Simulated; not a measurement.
# CH4Al (doublet): PBE, r2SCAN, PBE0, B3LYP, r2SCAN0 over vertical spin and charge gaps and displaced geometries, cc-pVDZ, part 2 of 3

Gaussian basis; cc-pVDZ, all electrons in the functionals. Earlier steps stand in the parts before.

## (14) PBE0, charge 0, doublet

in.yaml reads:

```yaml
crystal:
  periodic: [false, false, false]
  atoms:
    - {symbol: Al, position_ang: [0.000000, -0.100225, 0.690538]}
    - {symbol: C, position_ang: [0.000000, 0.082589, -1.266301]}
    - {symbol: H, position_ang: [0.000000, 1.250798, 1.564976]}
    - {symbol: H, position_ang: [0.000000, -0.865219, -1.806220]}
    - {symbol: H, position_ang: [0.880712, 0.656598, -1.577205]}
    - {symbol: H, position_ang: [-0.880712, 0.656598, -1.577205]}
basis:
  gaussian: {orbitals: cc-pVDZ}
magnetization: {spin_polarized: true, initial_magnetization: 1}
hamiltonian: {xc: {name: PBE0}}
output: {forces: true, orbitals: {seedname: orbitals}}
```

On the command line:

```console
$ dft run in.yaml --threads 1 --pin off --events-out ev --progress --plain --max-ram 2393MiB
```

The program printed:

```text
Functional definition: PBE0
  name "PBE0"
  cite "Adamo & Barone, J. Chem. Phys. 110, 6158 (1999) doi:10.1063/1.478522"
  cite "Perdew, Burke & Ernzerhof, Phys. Rev. Lett. 77, 3865 (1996) doi:10.1103/PhysRevLett.77.3865"
  parent pbe
  parameter a = 0.25
  parameter kappa = 0.804
  parameter beta = 0.06672455060314922
  exchange = (1 - a)*pbe_x(kappa = kappa, mu = beta*pi^2/3) + a*exact_x
  correlation = pbe_c(beta = beta)
485 factors; integrals over basis functions are off by at most 1.0e-3 eV
mean field evaluation 1: about -7687.8134 eV, gradient 3.2e1 eV
mean field evaluation 2: about -7683.9484 eV, gradient 3.8e1 eV
mean field evaluation 4: about -7693.0351 eV, gradient 4.5e-1 eV
mean field evaluation 8: about -7693.1124 eV, gradient 2.9e-2 eV
mean field evaluation 16: about -7693.1124 eV, gradient 3.1e-5 eV
mean field -7693.11244263 eV, -282.7166676877 hartree, gradient 3.1e-5 eV, S^2 0.751458; 0 other end points of the search recorded, 0 dependent functions left out
the calculation of the forces begins
reference -7693.11247065 eV, -282.7166687174 hartree; 12, 11 occupied and 40, 41 virtual orbitals, 485 factors
Total energy: -7693.11247065 eV, -282.7166687174 hartree
Atom 0 at     0.000000    -0.100225     0.690538 Å, force     0.000000    -0.125546     0.157436 eV/Å
Atom 1 at     0.000000     0.082589    -1.266301 Å, force    -0.000000    -0.034481     0.091484 eV/Å
Atom 2 at     0.000000     1.250798     1.564976 Å, force    -0.000000     0.110044     0.073502 eV/Å
Atom 3 at     0.000000    -0.865219    -1.806220 Å, force    -0.000000    -0.281160    -0.159500 eV/Å
Atom 4 at     0.880712     0.656598    -1.577205 Å, force     0.243019     0.165571    -0.081461 eV/Å
Atom 5 at    -0.880712     0.656598    -1.577205 Å, force    -0.243019     0.165571    -0.081461 eV/Å
Dipole moment:    -0.000000    -0.049349    -0.147345 e Å
```

It took 1.6 s on 1 thread of Arm Neoverse V2, shared host.

From the report: ⟨S²⟩ of the determinant 0.751 (pure doublet: 0.75).

## (15) PBE0, charge 0, quartet

in.yaml, as its differences from that of step 14:

```diff
@@ -11,3 +11,3 @@
   gaussian: {orbitals: cc-pVDZ}
-magnetization: {spin_polarized: true, initial_magnetization: 1}
+magnetization: {spin_polarized: true, initial_magnetization: 3}
 hamiltonian: {xc: {name: PBE0}}
```

Launched as before.

The program printed:

```text
Functional definition: PBE0
  name "PBE0"
  cite "Adamo & Barone, J. Chem. Phys. 110, 6158 (1999) doi:10.1063/1.478522"
  cite "Perdew, Burke & Ernzerhof, Phys. Rev. Lett. 77, 3865 (1996) doi:10.1103/PhysRevLett.77.3865"
  parent pbe
  parameter a = 0.25
  parameter kappa = 0.804
  parameter beta = 0.06672455060314922
  exchange = (1 - a)*pbe_x(kappa = kappa, mu = beta*pi^2/3) + a*exact_x
  correlation = pbe_c(beta = beta)
485 factors; integrals over basis functions are off by at most 1.0e-3 eV
mean field evaluation 1: about -7684.7701 eV, gradient 2.7e1 eV
mean field evaluation 2: about -7680.4300 eV, gradient 3.5e1 eV
mean field evaluation 4: about -7688.5411 eV, gradient 2.1e0 eV
mean field evaluation 8: about -7688.6799 eV, gradient 2.2e-1 eV
mean field evaluation 16: about -7688.6808 eV, gradient 1.1e-4 eV
mean field -7688.68075211 eV, -282.5538060650 hartree, gradient 2.8e-5 eV, S^2 3.757487; 0 other end points of the search recorded, 0 dependent functions left out
the calculation of the forces begins
reference -7688.68078300 eV, -282.5538072001 hartree; 13, 10 occupied and 39, 42 virtual orbitals, 485 factors
Total energy: -7688.68078300 eV, -282.5538072001 hartree
Atom 0 at     0.000000    -0.100225     0.690538 Å, force     0.000000    -2.596014     1.866221 eV/Å
Atom 1 at     0.000000     0.082589    -1.266301 Å, force    -0.000000     1.847010    -3.235428 eV/Å
Atom 2 at     0.000000     1.250798     1.564976 Å, force    -0.000000     1.438048     0.056855 eV/Å
Atom 3 at     0.000000    -0.865219    -1.806220 Å, force    -0.000000    -0.793623     0.716936 eV/Å
Atom 4 at     0.880712     0.656598    -1.577205 Å, force     0.338063     0.052290     0.297708 eV/Å
Atom 5 at    -0.880712     0.656598    -1.577205 Å, force    -0.338063     0.052290     0.297708 eV/Å
Dipole moment:    -0.000000     0.283610    -0.536047 e Å
```

It took 1.8 s on 1 thread of Arm Neoverse V2, shared host.

From the report: ⟨S²⟩ of the determinant 3.757 (pure quartet: 3.75).

From charge 0, doublet: +427.6 kJ/mol.

## (16) PBE0, charge 1, singlet

in.yaml, as its differences from that of step 15:

```diff
@@ -11,4 +11,4 @@
   gaussian: {orbitals: cc-pVDZ}
-magnetization: {spin_polarized: true, initial_magnetization: 3}
+total_charge: 1
 hamiltonian: {xc: {name: PBE0}}
-output: {forces: true, orbitals: {seedname: orbitals}}
+output: {orbitals: {seedname: orbitals}}
```

The command is unchanged.

The program printed, shortened:

```text
Functional definition: PBE0
  name "PBE0"
  cite "Adamo & Barone, J. Chem. Phys. 110, 6158 (1999) doi:10.1063/1.478522"
  cite "Perdew, Burke & Ernzerhof, Phys. Rev. Lett. 77, 3865 (1996) doi:10.1103/PhysRevLett.77.3865"
  parent pbe
[...]
485 factors; integrals over basis functions are off by at most 1.0e-3 eV
[...]
mean field -7685.65664445 eV, -282.4426721583 hartree, gradient 5.5e-6 eV, S^2 0.000000; 0 other end points of the search recorded, 0 dependent functions left out
reference -7685.65667240 eV, -282.4426731856 hartree; 11, 11 occupied and 41, 41 virtual orbitals, 485 factors
Total energy: -7685.65667240 eV, -282.4426731856 hartree
```

Wall time 0.69 s (1 thread of Arm Neoverse V2, shared host).

From charge 0, doublet: +719.4 kJ/mol.

## (17) PBE0, charge 1, triplet

in.yaml, as its differences from that of step 16:

```diff
@@ -12,3 +12,4 @@
 total_charge: 1
+magnetization: {spin_polarized: true, initial_magnetization: 2}
 hamiltonian: {xc: {name: PBE0}}
-output: {orbitals: {seedname: orbitals}}
+output: {forces: true, orbitals: {seedname: orbitals}}
```

Same command.

The program printed:

```text
Functional definition: PBE0
  name "PBE0"
  cite "Adamo & Barone, J. Chem. Phys. 110, 6158 (1999) doi:10.1063/1.478522"
  cite "Perdew, Burke & Ernzerhof, Phys. Rev. Lett. 77, 3865 (1996) doi:10.1103/PhysRevLett.77.3865"
  parent pbe
  parameter a = 0.25
  parameter kappa = 0.804
  parameter beta = 0.06672455060314922
  exchange = (1 - a)*pbe_x(kappa = kappa, mu = beta*pi^2/3) + a*exact_x
  correlation = pbe_c(beta = beta)
485 factors; integrals over basis functions are off by at most 1.0e-3 eV
mean field evaluation 1: about -7667.9357 eV, gradient 5.1e1 eV
mean field evaluation 2: about -7619.7275 eV, gradient 8.4e1 eV
mean field evaluation 4: about -7682.4957 eV, gradient 6.4e0 eV
mean field evaluation 8: about -7682.9650 eV, gradient 1.0e0 eV
mean field evaluation 16: about -7682.9784 eV, gradient 1.6e-3 eV
mean field -7682.97835357 eV, -282.3442467839 hartree, gradient 2.2e-5 eV, S^2 2.013792; 0 other end points of the search recorded, 0 dependent functions left out
the calculation of the forces begins
reference -7682.97838078 eV, -282.3442477838 hartree; 12, 10 occupied and 40, 42 virtual orbitals, 485 factors
Total energy: -7682.97838078 eV, -282.3442477838 hartree
Atom 0 at     0.000000    -0.100225     0.690538 Å, force     0.000000    -2.431782     1.430306 eV/Å
Atom 1 at     0.000000     0.082589    -1.266301 Å, force    -0.000000     1.551986    -3.210887 eV/Å
Atom 2 at     0.000000     1.250798     1.564976 Å, force    -0.000000     1.415140     0.050704 eV/Å
Atom 3 at     0.000000    -0.865219    -1.806220 Å, force    -0.000000    -1.024887     0.750101 eV/Å
Atom 4 at     0.880712     0.656598    -1.577205 Å, force     0.477411     0.244771     0.489888 eV/Å
Atom 5 at    -0.880712     0.656598    -1.577205 Å, force    -0.477411     0.244771     0.489888 eV/Å
Dipole moment:    -0.000000     0.174987     0.026220 e Å
```

Run time: 1.7 s. Hardware: 1 thread of Arm Neoverse V2, shared host.

From the report: ⟨S²⟩ of the determinant 2.014 (pure triplet: 2.00).

From charge 0, doublet: +977.8 kJ/mol.

Orbitals, density, ELF and potential are computed afterwards from the orbital file.

Frontier orbitals at PBE0/cc-pVDZ (alpha spin), with the share of their density that lies nearest to each atom:

```tsv
orbital	energy (eV)	lies on
HOMO-1	-16.65	C2 34 %; H3 34 %; Al1 14 %
HOMO	-11.69	Al1 76 %; H3 12 %; C2 7 %
LUMO	-7.66	Al1 72 %; H3 15 %
```

ELF in a plane through or near 4 of the atoms.

Ten even steps from ' ' (0.00) to '@' (1.00):
```
                                                        
                                                        
                                                        
                                                        
                                      ::::..            
                                    --##%%**==          
                    ::----::..    ::%%@@@@@@@@++..      
                  ..==++**==::..::==@@@@@@@@@@%%--      
                  ..==******==--==++@@@@@@@@@@@@==      
                ..--==::::--##**::::##@@@@@@@@%%==      
              --**####==**--%%==::::::@@@@@@@@##::      
            ..%%@@@@@@@@**##++..##**==--##**++..        
            ..%%@@@@@@@@##**--  ****++..==::..          
            ..@@@@@@@@@@++==--  ==**..--++::            
              ++%%@@@@**....==++----++@@%%==..          
                --**==::  ..++%%@@@@@@@@@@++::          
                            ++%%@@@@@@@@@@++::          
                            ++%%@@@@@@@@%%--            
                            ::++%%%%%%++--              
                              ..::----..                
```
The map spans 10.0 Å across and 6.8 Å up, centred on the molecule. Atoms in the plane (x, y in Å): Al1 (1.2, -0.7), C2 (-0.6, 0.0), H3 (2.4, 0.3), H4 (-1.4, -0.8).

log10 of the density (e/Å³) in the same plane.

Ten even steps from '0' (-4.0) to '9' (1.7):
```
0000000000000000000000000000
0000000000000000000000000000
0000000000001000000000000000
0000000001111111111111100000
0000000112333322222222210000
0000000123344433233333221000
0000001234555544444444432100
0000001234566654445555432100
0000011335667655555666532100
0000012345688766566676543100
0000012446789766776665532100
0000012456777666997655432100
0000012456766666997554422100
0000012446665556887554321000
0000001334544455565544321000
0000001233443445555543321000
0000000112223344444433211000
0000000001112233444332211000
0000000000011222333222100000
0000000000001122222221100000
```
The map spans 10.0 Å across and 6.8 Å up, centred on the molecule. Atoms in the plane (x, y in Å): Al1 (1.2, -0.7), C2 (-0.6, 0.0), H3 (2.4, 0.3), H4 (-1.4, -0.8).

On the surface of density 0.002 e/bohr³ the electrostatic potential runs from 4.90 to 8.27 V.

The spin density lies nearest to Al1 42 %; H3 26 %; C2 23 %.

## (18) PBE0, displaced geometry v1

in.yaml reads:

```yaml
crystal:
  periodic: [false, false, false]
  atoms:
    - {symbol: Al, position_ang: [0.003533, -0.095802, 0.698137]}
    - {symbol: C, position_ang: [0.002700, 0.070869, -1.269855]}
    - {symbol: H, position_ang: [0.050664, 1.298389, 1.518808]}
    - {symbol: H, position_ang: [-0.052113, -0.880443, -1.822585]}
    - {symbol: H, position_ang: [0.786214, 0.657554, -1.645060]}
    - {symbol: H, position_ang: [-0.911499, 0.644535, -1.607875]}
basis:
  gaussian: {orbitals: cc-pVDZ}
magnetization: {spin_polarized: true, initial_magnetization: 1}
hamiltonian: {xc: {name: PBE0}}
output: {orbitals: {seedname: orbitals}}
```

Same command.

The program printed, shortened:

```text
Functional definition: PBE0
  name "PBE0"
  cite "Adamo & Barone, J. Chem. Phys. 110, 6158 (1999) doi:10.1063/1.478522"
  cite "Perdew, Burke & Ernzerhof, Phys. Rev. Lett. 77, 3865 (1996) doi:10.1103/PhysRevLett.77.3865"
  parent pbe
[...]
484 factors; integrals over basis functions are off by at most 1.0e-3 eV
[...]
mean field -7693.02713203 eV, -282.7135325810 hartree, gradient 4.9e-5 eV, S^2 0.751501; 0 other end points of the search recorded, 0 dependent functions left out
reference -7693.02715984 eV, -282.7135336031 hartree; 12, 11 occupied and 40, 41 virtual orbitals, 484 factors
Total energy: -7693.02715984 eV, -282.7135336031 hartree
```

Run time: 1.4 s. Hardware: 1 thread of Arm Neoverse V2, shared host.

From the report: ⟨S²⟩ of the determinant 0.752 (pure doublet: 0.75).

From charge 0, doublet: +8.2 kJ/mol.

The fields below are evaluated on a grid from the run's orbitals.

Frontier orbitals at PBE0/cc-pVDZ (alpha spin), with the share of their density that lies nearest to each atom:

```tsv
orbital	energy (eV)	lies on
HOMO-1	-8.20	H3 39 %; C2 30 %; Al1 15 %
HOMO	-5.33	Al1 72 %; H3 14 %; C2 8 %
LUMO	-1.65	Al1 71 %; H3 16 %
```

ELF in a plane through or near 4 of the atoms.

Ten even steps from ' ' (0.00) to '@' (1.00):
```
              --++####**==::                            
          ..--##%%@@@@@@##==..                          
          --**@@@@@@@@@@%%++..                          
          ==##@@@@@@@@@@%%++..                          
          --**@@@@@@%%%%##==..  ..==**++::              
          ::==%%%%==::::====::..++%%@@@@##..            
          ::--++--::##++..++++++%%@@@@@@@@--            
        ..==++**..++****..**####@@@@@@@@@@--            
      ..==##%%%%====**##::##%%**%%@@@@@@%%--            
      ++%%@@@@@@@@::....**@@--**==##%%##==..            
      ##@@@@@@@@@@##....##%%--::--++==::..              
    ..%%@@@@@@@@@@@@--::====++++**++::                  
      ##@@@@@@@@@@@@--....::==++**==..                  
      ==%%@@@@@@@@%%::      ::----::..                  
        --%%@@@@@@++                                    
          --++**++::                                    
                                                        
                                                        
                                                        
                                                        
```
The map spans 10.0 Å across and 6.8 Å up, centred on the molecule. Atoms in the plane (x, y in Å): Al1 (-1.2, 0.8), C2 (0.6, 0.0), H3 (-2.4, -0.3), H4 (1.4, 0.8).

On the surface of density 0.002 e/bohr³ the electrostatic potential runs from -0.56 to 2.49 V.

The spin density lies nearest to Al1 76 %; H3 13 %; C2 6 %.

## (19) PBE0, displaced geometry v2

in.yaml reads:

```yaml
crystal:
  periodic: [false, false, false]
  atoms:
    - {symbol: Al, position_ang: [0.050156, -0.096002, 0.690078]}
    - {symbol: C, position_ang: [-0.114718, 0.095185, -1.255168]}
    - {symbol: H, position_ang: [-0.038097, 1.230971, 1.567929]}
    - {symbol: H, position_ang: [0.045011, -0.940316, -1.785053]}
    - {symbol: H, position_ang: [0.822665, 0.562368, -1.658921]}
    - {symbol: H, position_ang: [-0.805229, 0.582631, -1.639955]}
basis:
  gaussian: {orbitals: cc-pVDZ}
magnetization: {spin_polarized: true, initial_magnetization: 1}
hamiltonian: {xc: {name: PBE0}}
output: {orbitals: {seedname: orbitals}}
```

The command is unchanged.

The program printed, shortened:

```text
Functional definition: PBE0
  name "PBE0"
  cite "Adamo & Barone, J. Chem. Phys. 110, 6158 (1999) doi:10.1063/1.478522"
  cite "Perdew, Burke & Ernzerhof, Phys. Rev. Lett. 77, 3865 (1996) doi:10.1103/PhysRevLett.77.3865"
  parent pbe
[...]
483 factors; integrals over basis functions are off by at most 1.0e-3 eV
[...]
mean field -7692.21326536 eV, -282.6836235324 hartree, gradient 6.4e-5 eV, S^2 0.751383; 0 other end points of the search recorded, 0 dependent functions left out
reference -7692.21329318 eV, -282.6836245549 hartree; 12, 11 occupied and 40, 41 virtual orbitals, 483 factors
Total energy: -7692.21329318 eV, -282.6836245549 hartree
```

Run time: 1.4 s. Hardware: 1 thread of Arm Neoverse V2, shared host.

From the report: ⟨S²⟩ of the determinant 0.751 (pure doublet: 0.75).

From charge 0, doublet: +86.8 kJ/mol.

## (20) B3LYP, charge 0, doublet

in.yaml reads:

```yaml
crystal:
  periodic: [false, false, false]
  atoms:
    - {symbol: Al, position_ang: [0.000000, -0.100225, 0.690538]}
    - {symbol: C, position_ang: [0.000000, 0.082589, -1.266301]}
    - {symbol: H, position_ang: [0.000000, 1.250798, 1.564976]}
    - {symbol: H, position_ang: [0.000000, -0.865219, -1.806220]}
    - {symbol: H, position_ang: [0.880712, 0.656598, -1.577205]}
    - {symbol: H, position_ang: [-0.880712, 0.656598, -1.577205]}
basis:
  gaussian: {orbitals: cc-pVDZ}
magnetization: {spin_polarized: true, initial_magnetization: 1}
hamiltonian: {xc: {name: B3LYP}}
```

Launched as before.

The program printed, shortened:

```text
Functional definition: B3LYP
  name "B3LYP"
  cite "Stephens, Devlin, Chabalowski & Frisch, J. Phys. Chem. 98, 11623 (1994) doi:10.1021/j100096a001"
  cite "Becke, Phys. Rev. A 38, 3098 (1988) doi:10.1103/PhysRevA.38.3098"
  cite "Lee, Yang & Parr, Phys. Rev. B 37, 785 (1988) doi:10.1103/PhysRevB.37.785"
  cite "Vosko, Wilk & Nusair, Can. J. Phys. 58, 1200 (1980) doi:10.1139/p80-159"
[...]
485 factors; integrals over basis functions are off by at most 1.0e-3 eV
[...]
mean field -7698.31334172 eV, -282.9077972040 hartree, gradient 3.3e-5 eV, S^2 0.751516; 0 other end points of the search recorded, 0 dependent functions left out
reference -7698.31355621 eV, -282.9078050863 hartree; 12, 11 occupied and 40, 41 virtual orbitals, 485 factors
Total energy: -7698.31355621 eV, -282.9078050863 hartree
```

Wall time 1.4 s (1 thread of Arm Neoverse V2, shared host).

From the report: ⟨S²⟩ of the determinant 0.752 (pure doublet: 0.75).

## (21) B3LYP, charge 0, quartet

in.yaml, as its differences from that of step 20:

```diff
@@ -11,3 +11,3 @@
   gaussian: {orbitals: cc-pVDZ}
-magnetization: {spin_polarized: true, initial_magnetization: 1}
+magnetization: {spin_polarized: true, initial_magnetization: 3}
 hamiltonian: {xc: {name: B3LYP}}
```

Launched as before.

The program printed, shortened:

```text
Functional definition: B3LYP
  name "B3LYP"
  cite "Stephens, Devlin, Chabalowski & Frisch, J. Phys. Chem. 98, 11623 (1994) doi:10.1021/j100096a001"
  cite "Becke, Phys. Rev. A 38, 3098 (1988) doi:10.1103/PhysRevA.38.3098"
  cite "Lee, Yang & Parr, Phys. Rev. B 37, 785 (1988) doi:10.1103/PhysRevB.37.785"
  cite "Vosko, Wilk & Nusair, Can. J. Phys. 58, 1200 (1980) doi:10.1139/p80-159"
[...]
485 factors; integrals over basis functions are off by at most 1.0e-3 eV
[...]
mean field -7693.75214953 eV, -282.7401764826 hartree, gradient 1.9e-5 eV, S^2 3.756575; 0 other end points of the search recorded, 0 dependent functions left out
reference -7693.75237641 eV, -282.7401848205 hartree; 13, 10 occupied and 39, 42 virtual orbitals, 485 factors
Total energy: -7693.75237641 eV, -282.7401848205 hartree
```

It took 1.4 s on 1 thread of Arm Neoverse V2, shared host.

From the report: ⟨S²⟩ of the determinant 3.757 (pure quartet: 3.75).

From charge 0, doublet: +440.1 kJ/mol.

## (22) B3LYP, charge 1, singlet

in.yaml, as its differences from that of step 21:

```diff
@@ -11,3 +11,3 @@
   gaussian: {orbitals: cc-pVDZ}
-magnetization: {spin_polarized: true, initial_magnetization: 3}
+total_charge: 1
 hamiltonian: {xc: {name: B3LYP}}
```

Launched as before.

The program printed, shortened:

```text
Functional definition: B3LYP
  name "B3LYP"
  cite "Stephens, Devlin, Chabalowski & Frisch, J. Phys. Chem. 98, 11623 (1994) doi:10.1021/j100096a001"
  cite "Becke, Phys. Rev. A 38, 3098 (1988) doi:10.1103/PhysRevA.38.3098"
  cite "Lee, Yang & Parr, Phys. Rev. B 37, 785 (1988) doi:10.1103/PhysRevB.37.785"
  cite "Vosko, Wilk & Nusair, Can. J. Phys. 58, 1200 (1980) doi:10.1139/p80-159"
[...]
485 factors; integrals over basis functions are off by at most 1.0e-3 eV
[...]
mean field -7690.88270933 eV, -282.6347265003 hartree, gradient 4.3e-6 eV, S^2 0.000000; 0 other end points of the search recorded, 0 dependent functions left out
reference -7690.88293459 eV, -282.6347347784 hartree; 11, 11 occupied and 41, 41 virtual orbitals, 485 factors
Total energy: -7690.88293459 eV, -282.6347347784 hartree
```

Wall time 0.72 s (1 thread of Arm Neoverse V2, shared host).

From charge 0, doublet: +716.9 kJ/mol.

## (23) B3LYP, charge 1, triplet

in.yaml, as its differences from that of step 22:

```diff
@@ -12,2 +12,3 @@
 total_charge: 1
+magnetization: {spin_polarized: true, initial_magnetization: 2}
 hamiltonian: {xc: {name: B3LYP}}
```

Launched as before.

The program printed, shortened:

```text
Functional definition: B3LYP
  name "B3LYP"
  cite "Stephens, Devlin, Chabalowski & Frisch, J. Phys. Chem. 98, 11623 (1994) doi:10.1021/j100096a001"
  cite "Becke, Phys. Rev. A 38, 3098 (1988) doi:10.1103/PhysRevA.38.3098"
  cite "Lee, Yang & Parr, Phys. Rev. B 37, 785 (1988) doi:10.1103/PhysRevB.37.785"
  cite "Vosko, Wilk & Nusair, Can. J. Phys. 58, 1200 (1980) doi:10.1139/p80-159"
[...]
485 factors; integrals over basis functions are off by at most 1.0e-3 eV
[...]
mean field -7688.17495412 eV, -282.5352183318 hartree, gradient 2.9e-5 eV, S^2 2.011189; 0 other end points of the search recorded, 0 dependent functions left out
reference -7688.17516661 eV, -282.5352261405 hartree; 12, 10 occupied and 40, 42 virtual orbitals, 485 factors
Total energy: -7688.17516661 eV, -282.5352261405 hartree
```

It took 1.4 s on 1 thread of Arm Neoverse V2, shared host.

From the report: ⟨S²⟩ of the determinant 2.011 (pure triplet: 2.00).

From charge 0, doublet: +978.2 kJ/mol.

[end of part 2 of 3]
